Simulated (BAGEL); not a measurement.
# PF3 (phosphorus trifluoride) at B3LYP/6-311+G(d,p) (density fitting with qzvpp-jkfit)

Aim: the energy change on altering one bond length of PF3 (phosphorus trifluoride) at B3LYP/6-311+G** (density fitting with qzvpp-jkfit), from 2 runs. 

Program for the calculation: BAGEL 1.2.2.

5 further runs of the same task are left out: 2 that didn't finish, 3 set aside as unsound or not needed.

**Experimental background.**

NIST CCCBDB quotes, for the gas: dipole moment 1.03 D.

The results are compared with them further down.

### 1 Starting point

The species is PF3 (4 atoms), meant as a singlet with charge 0. SMILES: `FP(F)F`. Geometry: relaxed at PBE0-D4/def2-TZVP.

Bond lengths: F1–P2 1.572 Å, P2–F3 1.572 Å, P2–F4 1.572 Å. Angles: F1–P2–F3 97.6°, F1–P2–F4 97.6°, F3–P2–F4 97.6°.

### 2 A single-point energy at B3LYP/6-311+G(d,p) (density fitting with qzvpp-jkfit)

Contents of input.json:

```json
{ "bagel" : [

{
  "title" : "molecule",
  "basis" : "6-311+gss.json",
  "df_basis" : "qzvpp-jkfit",
  "angstrom" : true,
  "geometry" : [
    { "atom" : "F", "xyz" : [       0.834400,      -0.663200,       0.874500 ] },
    { "atom" : "P", "xyz" : [      -0.297500,       0.314600,       0.392300 ] },
    { "atom" : "F", "xyz" : [      -1.061900,      -0.696500,      -0.536900 ] },
    { "atom" : "F", "xyz" : [       0.525000,       1.045200,      -0.730000 ] }
  ]
},

{ "title" : "ks", "xc_func" : "b3lyp" },

{ "title" : "print", "file" : "orbitals.molden", "orbitals" : true }

]}
```

The basis set 6-311+G** is read from a file made from the Basis Set Exchange's data (not shown).

Run with:

```console
$ BAGEL_NUM_THREADS=1 BAGEL input.json > input.out
```

What it wrote:

```text
* using 1 threads per process

  ===============================================================
  ===============================================================

  *** Geometry ***

  { "atom" : "F", "xyz" : [      1.576787,     -1.253266,      1.652565 ] },
  { "atom" : "P", "xyz" : [     -0.562194,      0.594508,      0.741340 ] },
  { "atom" : "F", "xyz" : [     -2.006700,     -1.316194,     -1.014594 ] },
  { "atom" : "F", "xyz" : [      0.992106,      1.975142,     -1.379500 ] },

  Number of auxiliary basis functions:      359

  Since a DF basis is specified, we compute 2- and 3-index integrals:
    o Being stored without compression. Storage requirement is 0.026 GB

  Number of basis functions:       96
  Number of electrons      :       42

    * METHOD: MOLECULE                             0.11

  *** Kohn-Sham DFT ***

    * Removing 5809 points whose weight is below 1.00e-10
    * Grid points: 53815

  === Nuclear Repulsion ===
   190.7620925007

       - DIIS with orbital gradients will be used.

  === KS iteration (b3lyp / 6-311+gss.json) ===
      0       -551.71079761          0.39169572           0.22
      1       -490.89725950          0.45987862           0.21
      2       -560.98298427          0.29644055           0.21
      3       -627.04174424          0.19092561           0.21
      4       -640.64328738          0.04314028           0.21
      5       -641.07971494          0.00442137           0.22
      6       -641.07855081          0.00511673           0.21
      7       -641.08486683          0.00147925           0.21
      8       -641.08543284          0.00006945           0.21
      9       -641.08543380          0.00002880           0.21
     10       -641.08543389          0.00002377           0.21
     11       -641.08543403          0.00000128           0.21
     12       -641.08543403          0.00000059           0.21
     13       -641.08543403          0.00000045           0.21
     14       -641.08543403          0.00000024           0.21
     15       -641.08543403          0.00000003           0.21
     16       -641.08543403          0.00000001           0.21
    * SCF iteration converged.

    * Permanent dipole moment:
           (    0.279760,    -0.295987,    -0.369144) a.u.

    * METHOD: KS                                   3.80

    * METHOD: PRINT                                0.02

  ===============================================================
```

It took 4.2 s on 1 thread of Arm Neoverse V2, shared host; peak memory 0.27 GiB.

### 3 The distorted shape

Contents of calc.json:

```json
{ "bagel": [

{
  "title": "molecule",
  "basis": "6-311+gss.json",
  "df_basis": "qzvpp-jkfit",
  "angstrom": true,
  "geometry": [
    { "atom": "F", "xyz": [       0.423128,      -1.028519,       1.435680 ] },
    { "atom": "P", "xyz": [      -0.708772,      -0.050719,       0.953480 ] },
    { "atom": "F", "xyz": [      -1.473172,      -1.061819,       0.024280 ] },
    { "atom": "F", "xyz": [       0.525000,       1.045200,      -0.730000 ] }
  ]
},

{ "title": "ks", "xc_func": "b3lyp" },

{ "title": "print", "file": "orbitals.molden", "orbitals": true }

]}
```

The basis set 6-311+G** is read from a file made from the Basis Set Exchange's data (not shown).

Run with:

```console
$ BAGEL_NUM_THREADS=1 BAGEL calc.json > calc.out
```

What it wrote:

```text
* using 1 threads per process

  ===============================================================
  ===============================================================

  *** Geometry ***

  { "atom" : "F", "xyz" : [      0.799596,     -1.943619,      2.713042 ] },
  { "atom" : "P", "xyz" : [     -1.339385,     -0.095845,      1.801816 ] },
  { "atom" : "F", "xyz" : [     -2.783892,     -2.006547,      0.045883 ] },
  { "atom" : "F", "xyz" : [      0.992106,      1.975142,     -1.379500 ] },

  Number of auxiliary basis functions:      359

  Since a DF basis is specified, we compute 2- and 3-index integrals:
    o Being stored without compression. Storage requirement is 0.026 GB

  Number of basis functions:       96
  Number of electrons      :       42

    * METHOD: MOLECULE                             0.12

  *** Kohn-Sham DFT ***

    * Removing 5044 points whose weight is below 1.00e-10
    * Grid points: 54580

  === Nuclear Repulsion ===
   167.9211583781

       - DIIS with orbital gradients will be used.

  === KS iteration (b3lyp / 6-311+gss.json) ===
      0       -539.19482575          0.37952888           0.23
      1       -423.82421014          0.20001138           0.22
      2       -563.12188958          0.29077605           0.22
      3       -593.62947446          0.18708859           0.21
      4       -635.99696258          0.11625998           0.21
      5       -608.22136028          0.12352120           0.21
      6       -639.12608148          0.07768382           0.21
      7       -638.51263559          0.09438806           0.22
      8       -640.62428362          0.02770031           0.21
      9       -640.80684553          0.02073205           0.22
     10       -640.98354906          0.00699132           0.21
     11       -640.98999177          0.00450311           0.21
     12       -640.99741179          0.00096128           0.21
     13       -640.99767567          0.00040611           0.22
     14       -640.99771643          0.00019522           0.22
     15       -640.99772796          0.00004390           0.22
     16       -640.99772839          0.00002023           0.21
     17       -640.99772850          0.00000728           0.21
     18       -640.99772853          0.00000064           0.22
     19       -640.99772853          0.00000088           0.22
     20       -640.99772853          0.00000027           0.22
     21       -640.99772853          0.00000006           0.22
     22       -640.99772853          0.00000001           0.22
     23       -640.99772853          0.00000001           0.22
     24       -640.99772853          0.00000000           0.21
    * SCF iteration converged.

    * Permanent dipole moment:
           (    1.136449,     0.528301,    -1.539578) a.u.

    * METHOD: KS                                   5.59

    * METHOD: PRINT                                0.02

  ===============================================================
```

Run time: 6 s. Hardware: 1 thread of Arm Neoverse V2, shared host; peak memory 0.27 GiB.

### 4 Summary of results

Level: B3LYP/6-311+G** (density fitting with qzvpp-jkfit).

```
                                                         quantity          value
                                        first shape: total energy  -641.08543 Eh
                                       first shape: dipole moment         1.40 D
                                         first shape: HOMO energy       -9.30 eV
                                         first shape: LUMO energy       -0.85 eV
                                       first shape: HOMO–LUMO gap        8.45 eV
                                    distorted shape: total energy  -640.99773 Eh
                                   distorted shape: dipole moment         5.05 D
                                     distorted shape: HOMO energy       -9.16 eV
                                     distorted shape: LUMO energy       -4.38 eV
                                   distorted shape: HOMO–LUMO gap        4.78 eV
energy change with the P2–F4 bond stretched from 1.572 to 2.357 Å       2.387 eV
```

**Reading.** With the P2–F4 bond stretched from 1.572 to 2.357 Å the energy rises by 2.39 eV (55 kcal/mol). The first shape isn't relaxed at this level, so the change isn't measured from a minimum. Experiment gives 1.03 D for the dipole moment (NIST CCCBDB), so the computed value is 0.37 D (36 %) too high.
